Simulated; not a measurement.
**Bulk modulus of some elemental metals**

Method: r²SCAN+rVV10 (PAW). References are measured values corrected to a static lattice.

Values in GPa.

```
solid                              reference  r²SCAN+rVV10  error (%)
--------------------------  ----------------  ------------  ---------
bcc W                          312 (300–328)           326       +4.5
fcc Ag                         110 (104–111)           113       +2.7
fcc Rh                         271 (271–289)           293       +8.1
bcc Cs                      2.11 (2.11–2.35)          1.98       -6.2
bcc Ba                      9.34 (9.34–10.6)          8.58       -8.1
bcc Mo                         265 (265–278)           277       +4.5
fcc Cu                                   144           170      +18.1
bcc V                                    161           197        +22
body-centred tetragonal In             44.7†          46.0       +2.9
```

Over these 9 solids the mean error is +5.4 %, the mean absolute error 8.6 % (median 6.2 %), and the worst case bcc V at +22 %; the value is too high in 7 of 9 cases.

All these references are brought to a static lattice.

Spin–orbit coupling is left out, also for the solids with elements from indium on (bcc W, bcc Cs, bcc Ba, body-centred tetragonal In); its size isn't shown.

† marks references with one source in our tables, § those from which another value on file, of any temperature, differs by over 15 %.

Brackets give the range of our sources, which can hold other temperatures.

Differences are worked out from the printed values.

Each level is taken at its own relaxed cell. The program's density-functional and Hartree–Fock values are scalar-relativistic unless marked +SOC, with PAW data made under PBE.

The program's runs of these crystals have no spin polarisation. A magnetic state wasn't tried for fcc Rh, bcc V with meta-GGA or hybrid levels, which favour moments.

Not in this set, of the elemental metals with a reference value in our tables and a result at some level: 26 for no value at r²SCAN+rVV10 (not run, a failed fit, an unstable or unbound cell, or a value held back for tests); 6 for sources at odds (hcp Be, fcc Ca, antiferromagnetic bcc Cr, bcc Rb, hcp Sc and 1 more); 3 for a reference at room or unstated temperature (double-hcp La, hcp Lu, white tin (β-Sn)). These can be a level's worst cases. Layered and molecular crystals are counted apart. The metals Ce to Yb are counted apart.

References as tabulated in Levämäki et al. (2014), arXiv:1402.3671; doi:10.1021/acs.jctc.3c00612; Mejia-Rodriguez and Trickey (2018), arXiv:1807.09216; Lejaeghere et al. (2013), arXiv:1204.2733.
